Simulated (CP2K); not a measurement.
# C3H3NO (oxazole): PBE/def2-SVP

Aim: the energy change on altering one bond length of C3H3NO (oxazole) at PBE/def2-SVP, from 2 runs. 

The results are computed with CP2K 2026.2.

1 further run of the same task is left out (it didn't finish).

**What was measured.**

NIST CCCBDB quotes, for the gas: dipole moment 1.5 D.

How close the calculation comes is told below.

### Step 1. The system as given

C3H3NO: 8 atoms, total charge 0, spin state singlet. SMILES: `c1cocn1`. Geometry: relaxed at PBE0-D4/def2-TZVP.

Bond lengths: C1–C2 1.348 Å, C2–O3 1.358 Å, O3–C4 1.344 Å, C1–N5 1.382 Å, C4–N5 1.285 Å, C1–H6 1.078 Å, C2–H7 1.076 Å, C4–H8 1.079 Å. Some angles: C1–C2–O3 107.9°, C2–C1–N5 109.0°, C2–O3–C4 104.3°, O3–C4–N5 114.7°, C1–N5–C4 104.2°, C1–C2–H7 135.2°, O3–C2–H7 117.0°, C2–C1–H6 129.0°, N5–C1–H6 122.1°, O3–C4–H8 116.9°.

### Step 2. The energy at PBE/def2-SVP

The input, molecule.xyz:

```xyz
8

C     -0.061900     0.929600     0.395600
C      1.003400     0.196300     0.014100
O      0.543600    -0.991000    -0.459600
C     -0.792200    -0.904500    -0.335200
N     -1.214100     0.202900     0.162800
H     -0.086300     1.920900     0.818200
H      2.069100     0.345200     0.007300
H     -1.369200    -1.756600    -0.659100
```

The input, job.inp:

```
&GLOBAL
    PROJECT job
    RUN_TYPE ENERGY
    PRINT_LEVEL MEDIUM
&END GLOBAL

&FORCE_EVAL
    METHOD QS
    &DFT
        BASIS_SET_FILE_NAME ./def2_svp.basis
        POTENTIAL_FILE_NAME POTENTIAL
        &QS
            METHOD GAPW
            EPS_DEFAULT 1.0E-10
        &END QS
        &MGRID
            CUTOFF 280
            REL_CUTOFF 50
            NGRIDS 4
        &END MGRID
        # isolated system
        &POISSON
            PERIODIC NONE
            POISSON_SOLVER MULTIPOLE
        &END POISSON
        &SCF
            SCF_GUESS ATOMIC
            EPS_SCF 1.0E-07
            MAX_SCF 80
            ADDED_MOS 10
            &DIAGONALIZATION
                ALGORITHM STANDARD
            &END DIAGONALIZATION
            &MIXING
                METHOD PULAY_MIXING
                ALPHA 0.2
                NBUFFER 8
            &END MIXING
        &END SCF
        &XC
            &XC_FUNCTIONAL
                &GGA_X_PBE
                &END GGA_X_PBE
                &GGA_C_PBE
                &END GGA_C_PBE
            &END XC_FUNCTIONAL
        &END XC
        # extra output
        &PRINT
            &MOMENTS
                PERIODIC F
                REFERENCE COM
                MAX_MOMENT 1
            &END MOMENTS
            &MO ON
                ENERGIES T
                OCCUPATION_NUMBERS T
                NDIGITS 6
                &EACH
                    QS_SCF 0
                &END EACH
                ADD_LAST NUMERIC
            &END MO
            &LOWDIN ON
            &END LOWDIN
            &HIRSHFELD OFF
            &END HIRSHFELD
            &MO_MOLDEN ON
                NDIGITS 8
            &END MO_MOLDEN
        &END PRINT
    &END DFT
    # structure
    &SUBSYS
        &CELL
            ABC 10.4 10.7 8.5
            PERIODIC NONE
        &END CELL
        &TOPOLOGY
            COORD_FILE_NAME molecule.xyz
            COORD_FILE_FORMAT XYZ
            &CENTER_COORDINATES
            &END CENTER_COORDINATES
        &END TOPOLOGY
        &KIND C
            BASIS_SET def2-SVP
            POTENTIAL ALL
            LEBEDEV_GRID 194
            RADIAL_GRID 100
        &END KIND
        &KIND O
            BASIS_SET def2-SVP
            POTENTIAL ALL
            LEBEDEV_GRID 194
            RADIAL_GRID 100
        &END KIND
        &KIND N
            BASIS_SET def2-SVP
            POTENTIAL ALL
            LEBEDEV_GRID 194
            RADIAL_GRID 100
        &END KIND
        &KIND H
            BASIS_SET def2-SVP
            POTENTIAL ALL
            LEBEDEV_GRID 194
            RADIAL_GRID 100
        &END KIND
    &END SUBSYS
&END FORCE_EVAL
```

On the command line:

```sh
$ OMP_NUM_THREADS=1 cp2k.psmp -i job.inp -o job.out
```

Output:

```text
CP2K| version string:                                       CP2K version 2026.2
[...]
 GLOBAL| Method name                                                        CP2K
[...]
 GLOBAL| Run type                                                         ENERGY
[...]
 DFT| Spin restricted Kohn-Sham (RKS) calculation                            RKS
 DFT| Multiplicity                                                             1
[...]
 DFT| Charge                                                                   0
[...]
 FUNCTIONAL| GGA_X_PBE:
[...]
 FUNCTIONAL| GGA_C_PBE:
[...]
 QS| Method:                                                                GAPW
[...]
 QS| Density cutoff [a.u.]:                                                140.0
[...]
 QS| Relative density cutoff [a.u.]:                                        25.0
[...]
                             - Atoms:                                          8
[...]
                             - Spherical basis functions:                     85
[...]
 Number of electrons:                                                         36
[...]
     1 NoMix/Diag. 0.20E+00    0.7     0.45015113      -246.7716446322 -2.47E+02
[...]
    22 Pulay/Diag. 0.20E+00    0.8     0.00000009      -245.6087490983  3.35E-07
  *** SCF run converged in    22 steps ***
[...]
  Overlap energy of the core charge distribution:               0.00000867163271
  Self energy of the core charge distribution:               -212.27935870481494
  Core Hamiltonian energy:                                    -33.93513523452593
  Hartree energy:                                              74.62112709831469
  Exchange-correlation energy:                                -13.30497920203470
[...]
                     Mulliken Population Analysis
 #  Atom  Element  Kind  Atomic population                           Net charge
       1     C        1          5.997788                              0.002212
       2     C        1          5.909601                              0.090399
       3     O        2          8.161068                             -0.161068
       4     C        1          5.868718                              0.131282
       5     N        3          7.133487                             -0.133487
       6     H        4          0.984686                              0.015314
       7     H        4          0.975304                              0.024696
       8     H        4          0.969347                              0.030653
 # Total charge                             36.000000                 -0.000000
[...]
  Dipole moment [Debye]
    X=  0.1504422E+01 Y= -0.2376925E+00 Z= -0.2026598E+00  Total=      1.5365070
 ENERGY| Total FORCE_EVAL ( QS ) energy [hartree]           -245.608749098250030
[...]
```

It took 18 s on 1 thread of Arm Neoverse V2, shared host; peak memory 0.82 GiB.

### Step 3. The distorted shape

The input, gas.inp:

```
&GLOBAL
  PROJECT_NAME gas
  RUN_TYPE ENERGY
  PRINT_LEVEL MEDIUM
&END
&FORCE_EVAL
  METHOD Quickstep
  &DFT
    BASIS_SET_FILE_NAME ./def2_svp.basis
    POTENTIAL_FILE_NAME POTENTIAL
    &QS
      METHOD GAPW
      EPS_DEFAULT 1.0E-10
    &END
    &MGRID
      CUTOFF 280
      REL_CUTOFF 50
      NGRIDS 4
    &END
    &POISSON
      PERIODIC NONE
      POISSON_SOLVER MULTIPOLE
    &END
    &SCF
      SCF_GUESS ATOMIC
      EPS_SCF 1.0E-06
      MAX_SCF 50
      &OT
        MINIMIZER DIIS
        PRECONDITIONER FULL_ALL
      &END
      &OUTER_SCF
        EPS_SCF 1.0E-06
        MAX_SCF 8
      &END
    &END
    &XC
      &XC_FUNCTIONAL
        &GGA_X_PBE
        &END
        &GGA_C_PBE
        &END
      &END
    &END
    &PRINT
      &MOMENTS
        PERIODIC F
        REFERENCE COM
        MAX_MOMENT 1
      &END
      &MO_CUBES
        NLUMO 1
        NHOMO -1
        WRITE_CUBE F
      &END
      &LOWDIN ON
      &END
      &HIRSHFELD OFF
      &END
    &END
  &END
  &SUBSYS
    &CELL
      ABC 10.4 11.5 8.8
      PERIODIC NONE
    &END
    &COORD
      UNIT bohr
      C     -0.0800866     0.2580856     0.1087084
      C      1.9330386    -1.1276506    -0.6122221
      O      1.0641426    -3.3713224    -1.5073854
      C     -1.4601536    -3.2078611    -1.2723035
      N     -2.2574290    -1.1151784    -0.3312199
      H     -0.1630834     3.6299749     1.5461739
      H      3.9469198    -0.8462704    -0.6250723
      H     -2.5505256    -4.8180967    -1.8843858
    &END
    &TOPOLOGY
      &CENTER_COORDINATES
      &END
    &END
    &KIND C
      BASIS_SET def2-SVP
      POTENTIAL ALL
      LEBEDEV_GRID 194
      RADIAL_GRID 100
    &END
    &KIND O
      BASIS_SET def2-SVP
      POTENTIAL ALL
      LEBEDEV_GRID 194
      RADIAL_GRID 100
    &END
    &KIND N
      BASIS_SET def2-SVP
      POTENTIAL ALL
      LEBEDEV_GRID 194
      RADIAL_GRID 100
    &END
    &KIND H
      BASIS_SET def2-SVP
      POTENTIAL ALL
      LEBEDEV_GRID 194
      RADIAL_GRID 100
    &END
  &END
&END
```

On the command line:

```sh
$ OMP_NUM_THREADS=1 cp2k.psmp -i gas.inp -o gas.out
```

Output (excerpt; [...] marks lines left out):

```text
CP2K| version string:                                       CP2K version 2026.2
[...]
 GLOBAL| Method name                                                        CP2K
[...]
 GLOBAL| Run type                                                         ENERGY
[...]
 DFT| Spin restricted Kohn-Sham (RKS) calculation                            RKS
 DFT| Multiplicity                                                             1
[...]
 DFT| Charge                                                                   0
[...]
 FUNCTIONAL| GGA_X_PBE:
[...]
 FUNCTIONAL| GGA_C_PBE:
[...]
 QS| Method:                                                                GAPW
[...]
 QS| Density cutoff [a.u.]:                                                140.0
[...]
 QS| Relative density cutoff [a.u.]:                                        25.0
[...]
                             - Atoms:                                          8
[...]
                             - Spherical basis functions:                     85
[...]
 Number of electrons:                                                         36
[...]
     1 OT DIIS     0.15E+00    0.8     0.55241527      -225.1189682664 -2.25E+02
[...]
    41 OT DIIS     0.15E+00    0.8     0.00000091      -245.4829397928 -3.92E-10
  *** SCF run converged in    41 steps ***
[...]
  Overlap energy of the core charge distribution:               0.00000747341738
  Self energy of the core charge distribution:               -212.27935870481494
  Core Hamiltonian energy:                                    -34.30132235925828
  Hartree energy:                                              74.96105474610826
  Exchange-correlation energy:                                -13.13093679606501
[...]
                     Mulliken Population Analysis
 #  Atom  Element  Kind  Atomic population                           Net charge
       1     C        1          6.041764                             -0.041764
       2     C        1          5.929857                              0.070143
       3     O        2          8.158239                             -0.158239
       4     C        1          5.865017                              0.134983
       5     N        3          7.120456                             -0.120456
[...]
  Dipole moment [Debye]
    X=  0.1332829E+01 Y= -0.8287792E+00 Z= -0.4464481E+00  Total=      1.6317545
[...]
 HOMO - LUMO gap [eV] :    3.306634
 ENERGY| Total FORCE_EVAL ( QS ) energy [hartree]           -245.482939792833349
[...]
```

It took 73 s on 1 thread of Arm Neoverse V2, shared host; peak memory 0.57 GiB.

### Step 4. Outcome

Level: PBE/def2-SVP.

```
                                                         quantity          value
                                        first shape: total energy  -245.60875 Eh
                                       first shape: dipole moment         1.54 D
                                         first shape: HOMO energy       -6.24 eV
                                         first shape: LUMO energy       -0.97 eV
                                       first shape: HOMO–LUMO gap        5.27 eV
                                    distorted shape: total energy  -245.48294 Eh
                                   distorted shape: dipole moment         1.63 D
                                     distorted shape: HOMO energy       -6.42 eV
                                     distorted shape: LUMO energy       -3.12 eV
                                   distorted shape: HOMO–LUMO gap        3.31 eV
energy change with the C1–H6 bond stretched from 1.078 to 1.940 Å       3.423 eV
```

One bond (distorted shape) is far stretched, which a spin-restricted single reference describes badly; a broken-symmetry solution may lie lower. With the C1–H6 bond stretched from 1.078 to 1.940 Å the energy rises by 3.42 eV (330 kJ/mol). The first shape isn't relaxed at this level, so the change isn't measured from a minimum. A restricted reference can't describe the breaking bond well at this length. The measured dipole moment is 1.50 D (NIST CCCBDB); the computed value is 0.04 D (2.4 %) too high.
